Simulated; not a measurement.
# AlNH₃+ (singlet): correlated methods under varied settings

Aim: run AlNH₃+ (singlet) at one geometry under a spread of methods and options, and see what each costs and gives.

Program: an electronic-structure code, Gaussian basis. Level of theory: the settings change from run to run. These are calculated values, not measurements.

24 further runs of the same task are left out: 3 for a known fault of the program, 11 that didn't finish, 10 set aside as unsound or not needed.

## 1. The geometry

The geometry is a PBE0/def2-TZVP stationary point (not a proven minimum) of the parent state, kept for this charge and spin.

5 atoms, charge 1, spin multiplicity 1.

Atoms are counted from 1 here; the program's logs count them from 0.

Bond lengths: Al1–N2 1.774 Å, Al1–H3 1.604 Å, N2–H4 1.009 Å, N2–H5 1.007 Å. Angles: N2–Al1–H3 115.8°, Al1–N2–H4 124.4°, Al1–N2–H5 125.4°, H4–N2–H5 110.2°.

## 2. CASSCF(8,6)/6-31G

Input file in.yaml:

```yaml
crystal:
  periodic: [false, false, false]
  atoms:
    - {symbol: Al, position_ang: [0.000000, -0.104009, 0.648758]}
    - {symbol: N, position_ang: [0.000000, 0.087527, -1.114734]}
    - {symbol: H, position_ang: [0.000000, 1.256470, 1.498750]}
    - {symbol: H, position_ang: [0.000000, 0.977077, -1.591329]}
    - {symbol: H, position_ang: [0.000000, -0.665655, -1.783277]}
basis:
  gaussian: {orbitals: 6-31G}
total_charge: 1
correlation: {active_space: {window: {electrons: 8, orbitals: 6}, states: [{multiplicity: 1, weights: [1, 0.5]}], root: 1}}
```

Command:

```
> dft run in.yaml --threads 1 --pin off --events-out ev --progress --plain --max-ram 2393MiB
```

The log of the run:

```text
Functional definition: HF
  name "HF"
  cite "Fock, Z. Phys. 61, 126 (1930) doi:10.1007/BF01340294"
  parent pbe
  exchange = exact_x
  correlation = 0
628 factors; integrals over basis functions are off by at most 2.1e-7 eV
mean field evaluation 1: about -8094.9224 eV, gradient 6.0e1 eV
mean field evaluation 2: about -8094.9245 eV, gradient 6.0e1 eV
mean field evaluation 4: about -8102.9378 eV, gradient 2.8e0 eV
mean field evaluation 8: about -8102.9741 eV, gradient 1.9e-4 eV
mean field -8102.97414827 eV, -297.7788075559 hartree, gradient 1.3e-6 eV, S^2 0.000000; 0 other end points of the search recorded, 0 dependent functions left out
reference -8102.97414827 eV, -297.7788075559 hartree; 11, 11 occupied and 17, 17 virtual orbitals, 628 factors
state -8103.61293325 eV, -297.8022824708 hartree
state -8101.77466470 eV, -297.7347273477 hartree
Total energy: -8101.77466470 eV, -297.7347273477 hartree
```

Run time: 6 s. Hardware: 1 thread of Intel Xeon at 2.50GHz, shared host.

From the report: 225 determinants; active occupations (of the averaged states) 2.00, 1.99, 1.98, 1.62, 0.36, 0.05.

## 3. CISDT/STO-3G

Edit in.yaml of step 2 so:

```diff
@@ -9,4 +9,5 @@
 basis:
-  gaussian: {orbitals: 6-31G}
+  gaussian: {orbitals: STO-3G}
 total_charge: 1
-correlation: {active_space: {window: {electrons: 8, orbitals: 6}, states: [{multiplicity: 1, weights: [1, 0.5]}], root: 1}}
+correlation: {active_space: {ras: {orbitals: [5, 0, 6], electrons: 10, max_holes: 3, max_particles: 3}, fixed_orbitals: true}}
+scf: {lower_state_search: off}
```

Same command.

The log of the run:

```text
Functional definition: HF
  name "HF"
  cite "Fock, Z. Phys. 61, 126 (1930) doi:10.1007/BF01340294"
  parent pbe
  exchange = exact_x
  correlation = 0
these checks for a lower state are left out or cut short: stability, starts, cluster_reference, orbital_swaps, neighbouring_geometries, increment
197 factors; integrals over basis functions are off by at most 9.9e-5 eV
mean field evaluation 1: about -8003.8785 eV, gradient 3.4e1 eV
mean field evaluation 2: about -8003.8958 eV, gradient 3.4e1 eV
mean field evaluation 4: about -8008.1107 eV, gradient 1.5e0 eV
mean field evaluation 8: about -8008.1236 eV, gradient 4.0e-2 eV
mean field -8008.12360742 eV, -294.2931144717 hartree, gradient 1.6e-6 eV, S^2 0.000000; 0 other end points of the search recorded, 0 dependent functions left out
reference -8008.12360742 eV, -294.2931144717 hartree; 11, 11 occupied and 6, 6 virtual orbitals, 197 factors
state -8011.00090408 eV, -294.3988531735 hartree
Total energy: -8011.00090408 eV, -294.3988531735 hartree
Checks for a lower state left out: stability, starts, cluster_reference, orbital_swaps, neighbouring_geometries, increment
```

Run time: 1.1 s. Hardware: 1 thread of Intel Xeon at 2.50GHz, shared host.

From the report: 5,545 determinants.

## 4. MRCISD+Q(relaxed)(2,4)/6-31G

Edit in.yaml of step 3 so:

```diff
@@ -9,5 +9,4 @@
 basis:
-  gaussian: {orbitals: STO-3G}
+  gaussian: {orbitals: 6-31G}
 total_charge: 1
-correlation: {active_space: {ras: {orbitals: [5, 0, 6], electrons: 10, max_holes: 3, max_particles: 3}, fixed_orbitals: true}}
-scf: {lower_state_search: off}
+correlation: {method: fic_mrcisd_q_relaxed, electrons: all, active_space: {window: {electrons: 2, orbitals: 4}}}
```

The command is unchanged.

The log of the run (excerpt; [...] marks lines left out):

```text
Functional definition: HF
  name "HF"
  cite "Fock, Z. Phys. 61, 126 (1930) doi:10.1007/BF01340294"
  parent pbe
[...]
366 factors; integrals over basis functions are off by at most 2.5e-4 eV
[...]
mean field -8102.97400670 eV, -297.7788023530 hartree, gradient 1.3e-6 eV, S^2 0.000000; 0 other end points of the search recorded, 0 dependent functions left out
reference -8102.97400670 eV, -297.7788023530 hartree; 11, 11 occupied and 17, 17 virtual orbitals, 366 factors
state -8103.65238955 eV, -297.8037324631 hartree
contracted CI cycle   1: correlation 0.00000000 eV, 0.0000000000 hartree, residual 1.77e1 eV
contracted CI cycle   2: correlation -3.53940180 eV, -0.1300706171 hartree, residual 3.01e0 eV
contracted CI cycle   3: correlation -3.72231724 eV, -0.1367926355 hartree, residual 1.06e0 eV
contracted CI cycle   4: correlation -3.74475177 eV, -0.1376170894 hartree, residual 3.52e-1 eV
[...]
contracted CI cycle   7: correlation -3.92483490 eV, -0.1442350223 hartree, residual 6.12e-2 eV
contracted CI cycle   8: correlation -3.92492631 eV, -0.1442383813 hartree, residual 3.19e-2 eV
contracted CI cycle   9: correlation -3.92495628 eV, -0.1442394830 hartree, residual 1.93e-2 eV
contracted CI cycle  10: correlation -3.92496703 eV, -0.1442398778 hartree, residual 1.17e-2 eV
contracted CI cycle  11: correlation -3.92497037 eV, -0.1442400005 hartree, residual 5.80e-3 eV
contracted CI cycle  12: correlation -3.92497115 eV, -0.1442400292 hartree, residual 2.60e-3 eV
contracted CI cycle  13: correlation -3.92497128 eV, -0.1442400340 hartree, residual 9.63e-4 eV
state -8103.43784505 eV, -297.7958480981 hartree; corrected -8107.66564988 eV, -297.9512170601 hartree
state -8103.43784505 eV, -297.7958480981 hartree; corrected -8107.66564988 eV, -297.9512170601 hartree
WARN: the results are in doubt because another end's mean lies 0.215 eV lower, and its corrected mean 0.022 eV higher
Total energy: -8107.66564988 eV, -297.9512170601 hartree
In doubt: another end's mean lies 0.215 eV lower, and its corrected mean 0.022 eV higher
```

Run time: 15 s. Hardware: 1 thread of Intel Xeon at 2.50GHz, shared host.

From the report: 16 determinants; active occupations 1.97, 0.03, 0.00, 0.00. The program marks this result as in doubt; its last lines say why.

## 5. CCSD(T) on UHF/cc-pVDZ

Edit in.yaml of step 4 so:

```diff
@@ -9,4 +9,6 @@
 basis:
-  gaussian: {orbitals: 6-31G}
+  gaussian: {orbitals: cc-pVDZ}
 total_charge: 1
-correlation: {method: fic_mrcisd_q_relaxed, electrons: all, active_space: {window: {electrons: 2, orbitals: 4}}}
+magnetization: {spin_polarized: true, initial_magnetization: 0}
+correlation: {method: ccsd_t, electrons: outside_noble_gas}
+scf: {omitted_lower_state_checks: [cluster_reference]}
```

The command is unchanged.

The log of the run (excerpt; [...] marks lines left out):

```text
Functional definition: HF
  name "HF"
  cite "Fock, Z. Phys. 61, 126 (1930) doi:10.1007/BF01340294"
  parent pbe
[...]
445 factors; integrals over basis functions are off by at most 1.4e-3 eV
[...]
mean field -8104.38135066 eV, -297.8305212899 hartree, gradient 2.0e-6 eV, S^2 0.000000; 6 other end points of the search recorded, 0 dependent functions left out
6 core orbitals not correlated: weight in the atoms' cores, before any rotation towards them, 1.000 or more for the frozen orbitals, at most 0.000 for the correlated occupied ones
reference -8104.38135066 eV, -297.8305212899 hartree; 5, 5 occupied and 36, 36 virtual orbitals, 445 factors
second order -6.15489592 eV of doubles, -0.00000000 eV of singles
cycle   1  -6.45552031 eV  change   -3.0e-1 eV  update   7.5e-2
[...]
cycle  11  -6.73693215 eV  change   -8.7e-6 eV  update   6.6e-6
perturbative correction -0.17747424 eV, -0.0065220581 hartree
Total energy: -8111.29575706 eV, -298.0846210383 hartree
Checks for a lower state left out: cluster_reference
```

Wall time 7 s (1 thread of Intel Xeon at 2.50GHz, shared host).

From the report: ⟨S²⟩ of the determinant 0.000 (pure singlet: 0.00); correlation -6.9144 eV; T1 0.021; largest double amplitude 0.07.

## 6. BCCD on UHF/cc-pVDZ

Edit in.yaml of step 5 so:

```diff
@@ -12,3 +12,2 @@
 magnetization: {spin_polarized: true, initial_magnetization: 0}
-correlation: {method: ccsd_t, electrons: outside_noble_gas}
-scf: {omitted_lower_state_checks: [cluster_reference]}
+correlation: {method: bccd, electrons: valence}
```

Same command.

The log of the run (excerpt; [...] marks lines left out):

```text
Functional definition: HF
  name "HF"
  cite "Fock, Z. Phys. 61, 126 (1930) doi:10.1007/BF01340294"
  parent pbe
[...]
445 factors; integrals over basis functions are off by at most 1.4e-3 eV
[...]
mean field -8104.38135066 eV, -297.8305212899 hartree, gradient 2.0e-6 eV, S^2 0.000000; 6 other end points of the search recorded, 0 dependent functions left out
determinant -8104.38135066 eV, -297.8305212899 hartree, with singles and doubles -8111.11802863 eV, -298.0780896390 hartree
determinant -8103.58953446 eV, -297.8014225813 hartree, with singles and doubles -8109.12623345 eV, -298.0048925160 hartree
6 core orbitals not correlated: weight in the atoms' cores, before any rotation towards them, 1.000 or more for the frozen orbitals, at most 0.000 for the correlated occupied ones
reference -8104.38135066 eV, -297.8305212899 hartree; 5, 5 occupied and 36, 36 virtual orbitals, 445 factors
second order -6.15489592 eV of doubles, -0.00000000 eV of singles
cycle   1  -6.71845174 eV  change    1.8e-2 eV  update   9.9e-3
[...]
cycle   9  -6.72096013 eV  change   -2.3e-6 eV  update   3.6e-6
Total energy: -8111.10231080 eV, -298.0775120191 hartree
```

Wall time 12 s (1 thread of Intel Xeon at 2.50GHz, shared host).

From the report: ⟨S²⟩ of the determinant 0.000 (pure singlet: 0.00); correlation -6.7210 eV; largest double amplitude 0.07.

## 7. BCCD on UHF/cc-pVDZ

Edit in.yaml of step 6 so:

```diff
@@ -12,2 +12,3 @@
 magnetization: {spin_polarized: true, initial_magnetization: 0}
-correlation: {method: bccd, electrons: valence}
+correlation: {method: bccd, electrons: outside_noble_gas}
+output: {forces: true}
```

Launched as before.

The log of the run (excerpt; [...] marks lines left out):

```text
Functional definition: HF
  name "HF"
  cite "Fock, Z. Phys. 61, 126 (1930) doi:10.1007/BF01340294"
  parent pbe
[...]
445 factors; integrals over basis functions are off by at most 1.4e-3 eV
[...]
mean field -8104.38135066 eV, -297.8305212899 hartree, gradient 2.0e-6 eV, S^2 0.000000; 6 other end points of the search recorded, 0 dependent functions left out
determinant -8104.38135066 eV, -297.8305212899 hartree, with singles and doubles -8111.11802863 eV, -298.0780896390 hartree
determinant -8103.58953446 eV, -297.8014225813 hartree, with singles and doubles -8109.12623345 eV, -298.0048925160 hartree
6 core orbitals not correlated: weight in the atoms' cores, before any rotation towards them, 1.000 or more for the frozen orbitals, at most 0.000 for the correlated occupied ones
reference -8104.38135066 eV, -297.8305212899 hartree; 5, 5 occupied and 36, 36 virtual orbitals, 445 factors
second order -6.15489592 eV of doubles, -0.00000000 eV of singles
cycle   1  -6.71845173 eV  change    1.8e-2 eV  update   9.9e-3
[...]
cycle  11  -6.72096029 eV  change    6.2e-8 eV  update   5.1e-7
[...]
Total energy: -8111.10231095 eV, -298.0775120249 hartree
Atom 0 at     0.000000    -0.104009     0.648758 Å, force     0.000000     2.199125    -1.247918 eV/Å
Atom 1 at     0.000000     0.087527    -1.114734 Å, force    -0.000000    -1.629238     1.207208 eV/Å
Atom 2 at     0.000000     1.256470     1.498750 Å, force     0.000000    -0.894411     0.680638 eV/Å
Atom 3 at     0.000000     0.977077    -1.591329 Å, force    -0.000000     0.716214    -0.033786 eV/Å
Atom 4 at     0.000000    -0.665655    -1.783277 Å, force     0.000000    -0.391691    -0.606143 eV/Å
Dipole moment:     0.000000    -0.467555     0.504608 e Å
```

Wall time 19 s (1 thread of Intel Xeon at 2.50GHz, shared host).

From the report: ⟨S²⟩ of the determinant 0.000 (pure singlet: 0.00); correlation -6.7210 eV; largest double amplitude 0.07.

## 8. The runs in one table

Where basis and cores are those of an earlier RCCSDT(Q)/cc-pVDZ run (-8111.3310 eV), and the state is the same kind, the miss against it is given. † marks a result that the program doubts.

| level | correlated | functions | energy (eV) | from RCCSDT(Q) (meV) | time |
| --- | --- | --- | --- | --- | --- |
| CASSCF(8,6)/6-31G (excited root 1 of an average) |  | 28 | -8101.7747 |  | 6 s |
| CISDT/STO-3G | valence | 17 | -8011.0009 |  | 1.1 s |
| MRCISD+Q(relaxed)(2,4)/6-31G † | all | 28 | -8107.6656 |  | 15 s |
| CCSD(T) on UHF/cc-pVDZ | outside noble gas | 47 | -8111.2958 | 35.2 | 7 s |
| BCCD on UHF/cc-pVDZ | valence | 47 | -8111.1023 | 228.7 | 12 s |
| BCCD on UHF/cc-pVDZ | outside noble gas | 47 | -8111.1023 | 228.7 | 19 s |

## 9. Summary of results

| quantity | value |
| --- | --- |
| runs | 6 |
| quickest | CISDT/STO-3G, 1.1 s |
| slowest | BCCD on UHF/cc-pVDZ, 19 s |

In words: Total energies in different bases, with other cores or another treatment of relativity can't be set against each other. BCCD on UHF/cc-pVDZ took 18 times as long as CISDT/STO-3G; the jobs differ in more than the method. Among the correlated runs with a miss given, it spans +35 to +229 meV.
